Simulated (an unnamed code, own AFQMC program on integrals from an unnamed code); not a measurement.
# CHAl (singlet): AFQMC on the coupled-cluster ladder at scale of all distances = 1.530, 6-31G, part 3 of 4

unnamed code, Gaussian basis, and an in-house AFQMC program on its integrals; all values are calculated; 6-31G, frozen cores. The steps go on from the part before.

## 20. CCSDT(Q) on UHF

Input file in.yaml:

```yaml
crystal:
  periodic: [false, false, false]
  atoms:
    - {symbol: Al, position_ang: [0.000000, 0.000000, 0.169533]}
    - {symbol: C, position_ang: [0.000000, 0.000000, -2.773466]}
    - {symbol: H, position_ang: [0.000000, 0.000000, 2.603933]}
basis:
  gaussian: {orbitals: 6-31G}
magnetization: {spin_polarized: true, initial_magnetization: 0}
correlation: {method: ccsdt_q, electrons: outside_noble_gas}
```

Started as:

```console
dft run in.yaml --threads 1 --pin off --events-out ev --progress --plain --max-ram 15360MiB --backend cuda --devices 0, --max-vram 18GiB
```

Log:

```text
Functional definition: HF
  name "HF"
  cite "Fock, Z. Phys. 61, 126 (1930) doi:10.1007/BF01340294"
  parent pbe
  exchange = exact_x
  correlation = 0
498 factors; integrals over basis functions are off by at most 7.0e-8 eV
mean field evaluation 1: about -7617.2512 eV, gradient 7.4e0 eV
mean field evaluation 2: about -7617.2514 eV, gradient 7.4e0 eV
mean field evaluation 4: about -7618.3929 eV, gradient 1.3e0 eV
mean field evaluation 8: about -7618.4516 eV, gradient 3.6e-4 eV
mean field evaluation 16: about -7618.5141 eV, gradient 7.1e-1 eV
mean field evaluation 32: about -7619.4685 eV, gradient 1.4e0 eV
mean field evaluation 64: about -7619.9595 eV, gradient 1.6e-6 eV
mean field evaluation 96: about -7619.6649 eV, gradient 2.2e0 eV
mean field evaluation 128: about -7619.8152 eV, gradient 7.8e-2 eV
mean field evaluation 160: about -7620.1174 eV, gradient 9.8e-2 eV
mean field evaluation 192: about -7620.1761 eV, gradient 4.3e-1 eV
mean field evaluation 224: about -7620.1046 eV, gradient 3.8e-5 eV
mean field evaluation 256: about -7619.9330 eV, gradient 2.0e0 eV
mean field evaluation 288: about -7620.1123 eV, gradient 1.3e-1 eV
mean field evaluation 320: about -7619.7978 eV, gradient 6.1e-1 eV
mean field evaluation 352: about -7619.6439 eV, gradient 8.3e-1 eV
mean field evaluation 384: about -7620.1800 eV, gradient 1.6e-1 eV
mean field evaluation 416: about -7620.1046 eV, gradient 6.2e-4 eV
mean field evaluation 448: about -7619.2900 eV, gradient 8.0e-1 eV
mean field evaluation 480: about -7620.1098 eV, gradient 1.6e-1 eV
mean field evaluation 512: about -7619.9592 eV, gradient 4.9e-2 eV
mean field evaluation 544: about -7619.1718 eV, gradient 2.4e0 eV
mean field evaluation 576: about -7619.3471 eV, gradient 1.6e-1 eV
mean field evaluation 608: about -7619.3443 eV, gradient 7.7e-4 eV
mean field evaluation 640: about -7620.0247 eV, gradient 8.1e-1 eV
mean field evaluation 672: about -7619.0451 eV, gradient 9.6e-2 eV
mean field evaluation 704: about -7619.3001 eV, gradient 1.3e-3 eV
mean field evaluation 736: about -7618.9155 eV, gradient 4.8e-4 eV
mean field evaluation 768: about -7618.9971 eV, gradient 2.4e0 eV
mean field evaluation 800: about -7617.8059 eV, gradient 2.8e-1 eV
mean field evaluation 832: about -7617.7918 eV, gradient 3.3e-1 eV
mean field evaluation 864: about -7617.7831 eV, gradient 3.8e-1 eV
mean field evaluation 896: about -7617.7704 eV, gradient 5.5e0 eV
mean field evaluation 928: about -7618.0849 eV, gradient 1.8e0 eV
mean field evaluation 960: about -7617.7987 eV, gradient 8.7e-1 eV
mean field evaluation 992: about -7617.8525 eV, gradient 5.5e-1 eV
mean field evaluation 1024: about -7617.5900 eV, gradient 1.8e-1 eV
mean field evaluation 1056: about -7619.8119 eV, gradient 1.0e-3 eV
mean field evaluation 1088: about -7619.3001 eV, gradient 1.7e-4 eV
mean field evaluation 1120: about -7618.4516 eV, gradient 2.3e-3 eV
mean field evaluation 1152: about -7619.9581 eV, gradient 1.5e-1 eV
mean field evaluation 1184: about -7620.1814 eV, gradient 4.1e-2 eV
mean field evaluation 1216: about -7619.0458 eV, gradient 1.3e-2 eV
mean field evaluation 1248: about -7616.0067 eV, gradient 6.2e0 eV
mean field evaluation 1280: about -7617.7057 eV, gradient 9.2e-2 eV
mean field evaluation 1312: about -7617.3329 eV, gradient 5.7e-3 eV
mean field evaluation 1344: about -7619.8119 eV, gradient 4.7e-4 eV
mean field evaluation 1376: about -7620.1309 eV, gradient 1.2e0 eV
mean field evaluation 1408: about -7618.8112 eV, gradient 1.5e-2 eV
mean field evaluation 1440: about -7618.4516 eV, gradient 2.9e-4 eV
mean field evaluation 1472: about -7619.0458 eV, gradient 6.4e-5 eV
mean field evaluation 1504: about -7620.1046 eV, gradient 2.1e-6 eV
mean field evaluation 1536: about -7618.2671 eV, gradient 5.2e-4 eV
mean field -7620.18145690 eV, -280.0365033965 hartree, gradient 1.7e-6 eV, S^2 2.043804; 38 other end points of the search recorded, 0 dependent functions left out
determinant -7620.18145690 eV, -280.0365033965 hartree, with singles and doubles -7622.33440082 eV, -280.1156226264 hartree
determinant -7620.11273377 eV, -280.0339778681 hartree, with singles and doubles -7623.10457112 eV, -280.1439258628 hartree
determinant -7620.10464935 eV, -280.0336807711 hartree, with singles and doubles -7622.14608551 eV, -280.1087021664 hartree
determinant -7619.99946329 eV, -280.0298152547 hartree, with singles and doubles -7623.08024091 eV, -280.1430317439 hartree
determinant -7619.95948731 eV, -280.0283461646 hartree, with singles and doubles -7621.95621236 eV, -280.1017244567 hartree
determinant -7619.81190365 eV, -280.0229225651 hartree, with singles and doubles -7622.69661581 eV, -280.1289337815 hartree
determinant -7619.43836869 eV, -280.0091954085 hartree, with singles and doubles -7622.52344612 eV, -280.1225699130 hartree
determinant -7619.34429657 eV, -280.0057383217 hartree, with singles and doubles -7622.10369661 eV, -280.1071444029 hartree
determinant -7619.30010805 eV, -280.0041144238 hartree, with singles and doubles -7621.81676087 eV, -280.0965997092 hartree
determinant -7619.25010788 eV, -280.0022769513 hartree, with singles and doubles -7621.72242426 eV, -280.0931329026 hartree
determinant -7619.14684573 eV, -279.9984821374 hartree, with singles and doubles -7622.24373824 eV, -280.1122908378 hartree
determinant -7619.08064763 eV, -279.9960494020 hartree, with singles and doubles -7621.36584264 eV, -280.0800287698 hartree
determinant -7619.04577484 eV, -279.9947678505 hartree, with singles and doubles -7621.82243956 eV, -280.0968083969 hartree
determinant -7618.96746241 eV, -279.9918899219 hartree, with singles and doubles -7621.15919559 eV, -280.0724346306 hartree
determinant -7618.91549130 eV, -279.9899800188 hartree, with singles and doubles -7621.92276669 eV, -280.1004953509 hartree
determinant -7618.82502945 eV, -279.9866556070 hartree, with singles and doubles -7622.29714236 eV, -280.1142534030 hartree
determinant -7618.81120267 eV, -279.9861474824 hartree, with singles and doubles -7621.03790470 eV, -280.0679772728 hartree
determinant -7618.45157225 eV, -279.9729313081 hartree, with singles and doubles -7621.97938798 eV, -280.1025761452 hartree
determinant -7618.26710312 eV, -279.9661521926 hartree, with singles and doubles -7621.71163352 eV, -280.0927363500 hartree
determinant -7617.70435010 eV, -279.9454714007 hartree, with singles and doubles -7621.01323681 eV, -280.0670707445 hartree
determinant -7617.59201222 eV, -279.9413430599 hartree, with singles and doubles -7620.21101233 eV, -280.0375895385 hartree
determinant -7617.33286149 eV, -279.9318194462 hartree, with singles and doubles -7619.85676648 eV, -280.0245712437 hartree
determinant -7620.18145690 eV, -280.0365033965 hartree, with singles and doubles -7622.51716765 eV, -280.1223391834 hartree
determinant -7620.11273377 eV, -280.0339778681 hartree, with singles and doubles -7623.43685062 eV, -280.1561369090 hartree
determinant -7619.99946329 eV, -280.0298152547 hartree, with singles and doubles -7623.46670721 eV, -280.1572341187 hartree
determinant -7619.81190365 eV, -280.0229225651 hartree, with singles and doubles -7622.85585468 eV, -280.1347857021 hartree
6 core orbitals not correlated: weight in the atoms' cores, before any rotation towards them, 1.000 or more for the frozen orbitals, at most 0.000 for the correlated occupied ones
reference -7619.99946329 eV, -280.0298152547 hartree; 4, 4 occupied and 14, 14 virtual orbitals, 498 factors
second order -1.80192068 eV of doubles, -0.00000000 eV of singles
cycle   1  -2.39873157 eV  change   -6.0e-1 eV  update   1.1e-1
cycle   2  -2.84318151 eV  change   -4.4e-1 eV  update   6.5e-2
cycle   3  -3.01600501 eV  change   -1.7e-1 eV  update   5.0e-2
cycle   4  -3.09031303 eV  change   -7.4e-2 eV  update   3.6e-2
cycle   5  -3.18127665 eV  change   -9.1e-2 eV  update   3.3e-2
cycle   6  -3.34322956 eV  change   -1.6e-1 eV  update   2.9e-2
cycle   7  -3.46291588 eV  change   -1.2e-1 eV  update   2.5e-2
cycle   8  -3.57069139 eV  change   -1.1e-1 eV  update   2.1e-2
cycle   9  -3.67158276 eV  change   -1.0e-1 eV  update   1.7e-2
cycle  10  -3.72269943 eV  change   -5.1e-2 eV  update   1.4e-2
cycle  11  -3.77570661 eV  change   -5.3e-2 eV  update   1.2e-2
cycle  12  -3.81360650 eV  change   -3.8e-2 eV  update   9.0e-3
cycle  13  -3.82095052 eV  change   -7.3e-3 eV  update   6.3e-3
cycle  14  -3.85493589 eV  change   -3.4e-2 eV  update   4.2e-3
cycle  15  -3.84866885 eV  change    6.3e-3 eV  update   2.9e-3
cycle  16  -3.84957493 eV  change   -9.1e-4 eV  update   2.0e-3
cycle  17  -3.85398905 eV  change   -4.4e-3 eV  update   1.2e-3
cycle  18  -3.85166191 eV  change    2.3e-3 eV  update   8.0e-4
cycle  19  -3.85270428 eV  change   -1.0e-3 eV  update   6.0e-4
cycle  20  -3.85349885 eV  change   -7.9e-4 eV  update   4.2e-4
cycle  21  -3.85303675 eV  change    4.6e-4 eV  update   3.4e-4
cycle  22  -3.85244768 eV  change    5.9e-4 eV  update   2.3e-4
cycle  23  -3.85225230 eV  change    2.0e-4 eV  update   1.3e-4
cycle  24  -3.85223165 eV  change    2.1e-5 eV  update   1.1e-4
cycle  25  -3.85237336 eV  change   -1.4e-4 eV  update   7.1e-5
cycle  26  -3.85232439 eV  change    4.9e-5 eV  update   4.9e-5
cycle  27  -3.85228932 eV  change    3.5e-5 eV  update   2.6e-5
cycle  28  -3.85226174 eV  change    2.8e-5 eV  update   1.9e-5
cycle  29  -3.85223697 eV  change    2.5e-5 eV  update   1.4e-5
cycle  30  -3.85225262 eV  change   -1.6e-5 eV  update   9.3e-6
cycle  31  -3.85226992 eV  change   -1.7e-5 eV  update   6.1e-6
cycle  32  -3.85227830 eV  change   -8.4e-6 eV  update   4.2e-6
cycle  33  -3.85228030 eV  change   -2.0e-6 eV  update   2.7e-6
cycle  34  -3.85228018 eV  change    1.2e-7 eV  update   1.6e-6
cycle  35  -3.85228024 eV  change   -6.5e-8 eV  update   1.2e-6
cycle  36  -3.85227859 eV  change    1.7e-6 eV  update   8.7e-7
cycle  37  -3.85227745 eV  change    1.1e-6 eV  update   5.2e-7
cycle  38  -3.85227641 eV  change    1.0e-6 eV  update   3.9e-7
cycle  39  -3.85227570 eV  change    7.1e-7 eV  update   2.8e-7
cycle  40  -3.85227587 eV  change   -1.7e-7 eV  update   2.3e-7
cycle  41  -3.85227596 eV  change   -8.8e-8 eV  update   1.8e-7
perturbative correction -0.03011076 eV, -0.0011065499 hartree
WARN: the results are in doubt because among natural orbitals full CI differs from the method by +1.352 eV
Total energy: -7623.88185000 eV, -280.1724903348 hartree
In doubt: among natural orbitals full CI differs from the method by +1.352 eV
```

Wall time 6 s (1 × NVIDIA H100 80GB HBM3 with 1 thread of AMD EPYC 7R13 (Zen 3), shared host); peak host memory 1.5 GiB.

From the report: ⟨S²⟩ of the determinant 1.000 (pure singlet: 0.00); correlation -3.8824 eV; T1 0.059; largest double amplitude 0.86. The determinant is far from a pure spin state, so its energy mixes those of several spin states (harmless only where they are near-degenerate, as at dissociation). Mind the lines of doubt at the end of the log.

[end of part 3 of 4]
